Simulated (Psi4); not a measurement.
# BLYP/aug-cc-pVDZ run of SiH3Cl (chlorosilane)

What is the energy change on altering one bond length of SiH3Cl (chlorosilane) at BLYP/aug-cc-pVDZ? 

The results are computed with Psi4 1.11.

9 further runs of the same task are left out: 7 that didn't finish, 2 set aside as unsound or not needed.

**What was measured.**

From NIST CCCBDB, for the gas: dipole moment 1.31 D.

How close the calculation comes is told below.

**1. Starting point**

SiH3Cl has 5 atoms, charge 0, and is taken as a singlet. As SMILES, `[SiH3]Cl`. The shape is that of a PBE0-D4/def2-TZVP optimisation.

Bond lengths: Si1–Cl2 2.054 Å, Si1–H3 1.481 Å, Si1–H4 1.481 Å, Si1–H5 1.481 Å. Angles: Cl2–Si1–H3 108.5°, Cl2–Si1–H4 108.5°, Cl2–Si1–H5 108.5°, H3–Si1–H4 110.4°, H3–Si1–H5 110.4°, H4–Si1–H5 110.4°.

**2. The energy at BLYP/aug-cc-pVDZ**

job.inp

```
memory 1600 MB

molecule molecule1 {
  Si
  Cl 1 r2
  H 1 r3 2 a3
  H 1 r4 3 a4 2 d4
  H 1 r5 4 a5 3 d5

  r2 = 2.053528
  r3 = 1.480811
  a3 = 108.52006
  r4 = 1.480713
  a4 = 110.40053
  d4 = 118.82183
  r5 = 1.480741
  a5 = 110.40279
  d5 = -122.35535
  symmetry c1
  no_reorient
  no_com
}

set puream true
set e_convergence 1e-09
set d_convergence 1e-08
set scf_type pk
set dft_radial_points 99
set dft_spherical_points 590

e_tot, wfn = energy('blyp/aug-cc-pVDZ', return_wfn=True)
print_variables()
```

The run is started by

```bash
$ psi4 -i job.inp -o job.out -n 1
```

job.out:

```text
[...]
  Running in c1 symmetry.
[...]
  Nuclear repulsion =   86.337215321906783
[...]
  Multiplicity = 1
[...]
  Nalpha       = 17
  Nbeta        = 17
[...]
    Number of basis functions: 81
[...]
   @RKS iter   1:  -751.43550013829440   -1.62715e-01   3.90713e-03 DIIS/ADIIS
[...]
   @RKS iter  10:  -751.51392832066722   -9.09495e-13   1.25179e-09 DIIS
[...]
    Orbital Energies [Eh]
    ---------------------
    Doubly Occupied:
       1A   -100.745640     2A    -65.542419     3A     -9.177287
       4A     -7.007302     5A     -7.000206     6A     -7.000206
       7A     -5.106037     8A     -3.527961     9A     -3.523727
      10A     -3.523727    11A     -0.755390    12A     -0.497815
      13A     -0.353481    14A     -0.341892    15A     -0.341884
      16A     -0.276581    17A     -0.276576
[...]
  @RKS Final Energy:  -751.51392832066722
   => Energetics <=
    Nuclear Repulsion Energy =             86.3372153219067826
    One-Electron Energy =               -1209.9092814602270209
    Two-Electron Energy =                 422.3111628764882539
    DFT Exchange-Correlation Energy =     -50.2530250588351706
    Empirical Dispersion Energy =           0.0000000000000000
    VV10 Nonlocal Energy =                  0.0000000000000000
    Total Energy =                       -751.5139283206672189
[...]
 Multipole Moments:
 ------------------------------------------------------------------------------------
     Multipole            Electronic (a.u.)      Nuclear  (a.u.)        Total (a.u.)
 ------------------------------------------------------------------------------------
 L = 1.  Multiply by 2.5417464519 to convert [e a0] to [Debye]
 Dipole X            :          0.0000004           -0.0000018           -0.0000015
 Dipole Y            :         -0.0002462            0.0001725           -0.0000736
 Dipole Z            :          4.7373873           -5.2501854           -0.5127981
 Magnitude           :                                                    0.5127981
[...]
```

Run time: 21 s. Hardware: 1 thread of Intel Xeon Platinum 8259CL at 2.50GHz (Skylake/Cascade Lake), shared host; peak memory 1 GiB.

**3. The distorted shape, same level**

run.py

```python
import psi4

psi4.set_memory('1600 MB')
psi4.set_num_threads(1)
psi4.set_output_file('run.log', False)

m = psi4.geometry("""
0 1
Si
Cl 1 2.053528
H 1 1.480811 2 108.52006
H 1 1.480713 3 110.40053 2 118.82183
H 1 3.2576 4 110.4028 3 -122.35536
symmetry c1
""")

psi4.set_options({
    'basis': 'aug-cc-pVDZ',
    'puream': True,
    'e_convergence': 1e-09,
    'd_convergence': 1e-08,
    'scf_type': 'pk',
    'dft_radial_points': 99,
    'dft_spherical_points': 590,
})

E, wfn = psi4.energy("BLYP", molecule=m, return_wfn=True)
print('E =', round(E, 9))
```

The run is started by

```bash
$ python run.py
```

run.log:

```text
[...]
  Running in c1 symmetry.
[...]
  Nuclear repulsion =   82.380993299933351
[...]
  Multiplicity = 1
[...]
  Nalpha       = 17
  Nbeta        = 17
[...]
    Number of basis functions: 81
[...]
   @RKS iter   1:  -751.19724337055720   -6.95094e-02   5.06221e-03 ADIIS/DIIS
[...]
   @RKS iter  17:  -751.37049105982123   -1.93268e-12   3.33822e-09 DIIS
[...]
    Orbital Energies [Eh]
    ---------------------
    Doubly Occupied:
       1A   -100.774518     2A    -65.585287     3A     -9.205447
       4A     -7.035433     5A     -7.029136     6A     -7.027903
       7A     -5.144501     8A     -3.566435     9A     -3.564221
      10A     -3.561268    11A     -0.779757    12A     -0.506177
      13A     -0.376183    14A     -0.365022    15A     -0.325094
      16A     -0.299349    17A     -0.214911
[...]
  @RKS Final Energy:  -751.37049105982123
   => Energetics <=
    Nuclear Repulsion Energy =             82.3809932999333512
    One-Electron Energy =               -1201.0994997377404161
    Two-Electron Energy =                 417.4326042828145660
    DFT Exchange-Correlation Energy =     -50.0845889048287631
    Empirical Dispersion Energy =           0.0000000000000000
    VV10 Nonlocal Energy =                  0.0000000000000000
    Total Energy =                       -751.3704910598212336
[...]
 Multipole Moments:
 ------------------------------------------------------------------------------------
     Multipole            Electronic (a.u.)      Nuclear  (a.u.)        Total (a.u.)
 ------------------------------------------------------------------------------------
 L = 1.  Multiply by 2.5417464519 to convert [e a0] to [Debye]
 Dipole X            :         -2.1200750            1.3250671           -0.7950079
 Dipole Y            :          1.2237738           -0.7648420            0.4589317
 Dipole Z            :          5.7567489           -5.7628843           -0.0061354
 Magnitude           :                                                    0.9179835
[...]
```

Standard output:

```text
E = -751.37049106
```

Wall time 23 s (1 thread of Intel Xeon Platinum 8259CL at 2.50GHz (Skylake/Cascade Lake), shared host); peak memory 1 GiB.

**4. Outcome**

At BLYP/aug-cc-pVDZ:

```
                                                          quantity          value
                                         first shape: total energy  -751.51393 Eh
                                        first shape: dipole moment         1.30 D
                                          first shape: HOMO energy       -7.53 eV
                                          first shape: LUMO energy       -1.10 eV
                                        first shape: HOMO–LUMO gap        6.42 eV
                                     distorted shape: total energy  -751.37049 Eh
                                    distorted shape: dipole moment         2.33 D
                                      distorted shape: HOMO energy       -5.85 eV
                                      distorted shape: LUMO energy       -4.58 eV
                                    distorted shape: HOMO–LUMO gap        1.26 eV
energy change with the Si1–H5 bond stretched from 1.481 to 3.258 Å       3.903 eV
```

In words: One bond (distorted shape) is far stretched, which a spin-restricted single reference describes badly; a broken-symmetry solution may lie lower. With the Si1–H5 bond stretched from 1.481 to 3.258 Å the energy rises by 3.90 eV (90 kcal/mol). The first shape isn't relaxed at this level, so the change isn't measured from a minimum. A restricted reference can't describe the breaking bond well at this length. Experiment gives 1.31 D for the dipole moment (NIST CCCBDB), so the computed value is within 0.01 D.
